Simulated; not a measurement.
According to PBE in a plane-wave PAW code, SiC in the 4H polytype structure (P6_3mc) relaxes to a = 3.094 Å, c = 10.129 Å. Si on 2b has 4 nearest neighbours from 1.90 Å (tetrahedral); Si on 2a has 4 nearest neighbours from 1.89 Å (tetrahedral); C on 2b has 4 nearest neighbours from 1.89 Å (tetrahedral); C on 2a has 4 nearest neighbours from 1.90 Å (tetrahedral). Against the elements it lies at -20 kJ/mol of atoms, with no fitted shifts.

The Kohn–Sham gap is 2.22 eV (indirect). The valence maximum lies at Γ and the conduction minimum at M (3 equivalent valleys). The electron mass is 0.28, 0.31, 0.57 mₑ (principal values).

An equation-of-state fit gives a bulk modulus of 213 GPa.

Measured, for comparison: gap (eV) 3.26 [temperature not stated; as given in Daiki Deguchi, Kazunori Sato, Hiori Kino et al., Japanese Journal of Applied Physics (2016), arXiv:1512.06930] against 2.22. The calculation is for a static lattice.

Symmetry was held in the PBE relaxation. The references are the lowest solids computed at this level, not always the standard phases.

Potentials: the earlier of the program's two PAW sets.
